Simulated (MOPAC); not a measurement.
Input file for MOPAC: PM6 on C3H6 (SMILES C=CC).

```
PM6 1SCF PRECISE CHARGE=0 THREADS=1
C3H6

C      1.41431267 1    -0.02724063 1     3.78816110 1
C      0.26373018 1     0.54534597 1     4.11860542 1
C     -1.01518493 1    -0.18183879 1     4.38251537 1
H      1.50439024 1    -1.10361370 1     3.69179026 1
H      2.30680346 1     0.55555344 1     3.60094598 1
H      0.22282692 1     1.62846514 1     4.20149203 1
H     -1.79284456 1     0.12836891 1     3.67837786 1
H     -0.88676239 1    -1.26139519 1     4.29339334 1
H     -1.39246076 1     0.03830152 1     5.38512996 1
```

Output:

```
*******************************************************************************
 **                                                                           **
 **                              MOPAC v23.2.5                                **
 **                                                                           **
 *******************************************************************************
 ** MOPAC's Digital Object Identifier: https://doi.org/10.5281/zenodo.6511958 **
 **                                                                           **
 ** Please cite the open-source release paper for use of this MOPAC version:  **
 ** J. E. Moussa and J. J. P. Stewart (2026)                                  **
 ** MOPAC: An open-source semiempirical molecular orbital program             **
 ** J. Open Source Softw., 11(119), 8025, https://doi.org/10.21105/joss.08025 **
 *******************************************************************************

                              PM6 CALCULATION RESULTS

 *******************************************************************************
 *  PM6        - The PM6 Hamiltonian to be used
 *
 *
 *
 *                 CHARGE ON SYSTEM = 0
 *
 *
 *
 *  PRECISE    - TIGHTER CRITERIA TO BE USED
 *  1SCF       - DO 1 SCF AND THEN STOP
 *  THREADS=1  - MULTI-THREADING NOT USED
 *  T=         - A TIME OF 172800.0 SECONDS REQUESTED
 *  DUMP=N     - RESTART FILE WRITTEN EVERY 7200.0 SECONDS REQUESTED
 *******************************************************************************
PM6 1SCF PRECISE CHARGE=0 THREADS=1
 C3H6

   ATOM   CHEMICAL          X               Y               Z
  NUMBER   SYMBOL      (ANGSTROMS)     (ANGSTROMS)     (ANGSTROMS)

     1       C          1.41431267  *  -0.02724063  *   3.78816110  *
     2       C          0.26373018  *   0.54534597  *   4.11860542  *
     3       C         -1.01518493  *  -0.18183879  *   4.38251537  *
     4       H          1.50439024  *  -1.10361370  *   3.69179026  *
     5       H          2.30680346  *   0.55555344  *   3.60094598  *
     6       H          0.22282692  *   1.62846514  *   4.20149203  *
     7       H         -1.79284456  *   0.12836891  *   3.67837786  *
     8       H         -0.88676239  *  -1.26139519  *   4.29339334  *
     9       H         -1.39246076  *   0.03830152  *   5.38512996  *



          CARTESIAN COORDINATES

    NO.       ATOM           X           Y           Z

     1         C          1.4143     -0.0272      3.7882
     2         C          0.2637      0.5453      4.1186
     3         C         -1.0152     -0.1818      4.3825
     4         H          1.5044     -1.1036      3.6918
     5         H          2.3068      0.5556      3.6009
     6         H          0.2228      1.6285      4.2015
     7         H         -1.7928      0.1284      3.6784
     8         H         -0.8868     -1.2614      4.2934
     9         H         -1.3925      0.0383      5.3851

 General Reference for PM6:
 "Optimization of Parameters for Semiempirical Methods V: Modification of NDDO Approximations
 and Application to 70 Elements", J. J. P. Stewart, J. Mol. Mod., 13, 1173-1213 (2007)
 URL: https://link.springer.com/article/10.1007/s00894-007-0233-4

           Empirical Formula: C3 H6  =     9 atoms



      MOLECULAR POINT GROUP   :   Cs


      RHF CALCULATION, NO. OF DOUBLY OCCUPIED LEVELS = 9


 -------------------------------------------------------------------------------
 PM6 1SCF PRECISE CHARGE=0 THREADS=1
 C3H6



     1SCF WAS SPECIFIED, SO BFGS WAS NOT USED
     SCF FIELD WAS ACHIEVED


                              PM6 CALCULATION
                                                       MOPAC v23.2.5 Linux




          FINAL HEAT OF FORMATION =          6.11593 KCAL/MOL =      25.58906 KJ/MOL


          COSMO AREA              =         91.57 SQUARE ANGSTROMS
          COSMO VOLUME            =         74.01 CUBIC ANGSTROMS

          IONIZATION POTENTIAL    =         10.077237 EV
          HOMO LUMO ENERGIES (EV) =        -10.077  1.355
          NO. OF FILLED LEVELS    =          9
          MOLECULAR WEIGHT        =         42.0804         POINT GROUP:  Cs

          MOLECULAR DIMENSIONS (Angstroms)

            Atom       Atom       Distance
            H     9    H     5     4.13949
            H     6    H     4     2.88423
            H     5    H     7     1.70883


          SCF CALCULATIONS        =          1





   ATOM   CHEMICAL          X               Y               Z
  NUMBER   SYMBOL      (ANGSTROMS)     (ANGSTROMS)     (ANGSTROMS)

     1       C          1.41431267  *  -0.02724063  *   3.78816110  *
     2       C          0.26373018  *   0.54534597  *   4.11860542  *
     3       C         -1.01518493  *  -0.18183879  *   4.38251537  *
     4       H          1.50439024  *  -1.10361370  *   3.69179026  *
     5       H          2.30680346  *   0.55555344  *   3.60094598  *
     6       H          0.22282692  *   1.62846514  *   4.20149203  *
     7       H         -1.79284456  *   0.12836891  *   3.67837786  *
     8       H         -0.88676239  *  -1.26139519  *   4.29339334  *
     9       H         -1.39246076  *   0.03830152  *   5.38512996  *

                             CARTESIAN COORDINATES

   1    C        1.414312670    -0.027240630     3.788161100
   2    C        0.263730180     0.545345970     4.118605420
   3    C       -1.015184930    -0.181838790     4.382515370
   4    H        1.504390240    -1.103613700     3.691790260
   5    H        2.306803460     0.555553440     3.600945980
   6    H        0.222826920     1.628465140     4.201492030
   7    H       -1.792844560     0.128368910     3.678377860
   8    H       -0.886762390    -1.261395190     4.293393340
   9    H       -1.392460760     0.038301520     5.385129960


           Empirical Formula: C3 H6  =     9 atoms



      MOLECULAR POINT GROUP   :   Cs


                  EIGENVALUES
 -27.83617 -24.29786 -19.42812 -16.03507 -14.35609 -14.26223 -12.82697 -11.96687
 -10.07724   1.35462   4.38464   5.42631   5.71038   5.97437   6.14242   6.43785
   6.68397   6.82361


              NET ATOMIC CHARGES AND DIPOLE CONTRIBUTIONS

  ATOM NO.   TYPE          CHARGE      No. of ELECS.   s-Pop       p-Pop
    1          C          -0.393425        4.3934     1.12009     3.27334
    2          C          -0.036435        4.0364     1.10141     2.93502
    3          C          -0.484501        4.4845     1.07881     3.40569
    4          H           0.154823        0.8452     0.84518
    5          H           0.153884        0.8461     0.84612
    6          H           0.124199        0.8758     0.87580
    7          H           0.160950        0.8390     0.83905
    8          H           0.159875        0.8401     0.84013
    9          H           0.160631        0.8394     0.83937
 DIPOLE           X         Y         Z       TOTAL
 POINT-CHG.    -0.541     0.101     0.131     0.566
 HYBRID        -0.070    -0.058     0.011     0.092
 SUM           -0.611     0.042     0.142     0.629


          ATOMIC ORBITAL ELECTRON POPULATIONS

     Atom    s        px        py        pz
    1  C   1.12009   1.06491   1.13080   1.07763
    2  C   1.10141   0.94649   1.04622   0.94232
    3  C   1.07881   1.08102   1.15425   1.17041
    4  H   0.84518
    5  H   0.84612
    6  H   0.87580
    7  H   0.83905
    8  H   0.84013
    9  H   0.83937

 **********************
 *                    *
 * JOB ENDED NORMALLY *
 *                    *
 **********************




 == MOPAC DONE ==
```

The run finished.

Cost: around 0.020 core-seconds (rough).
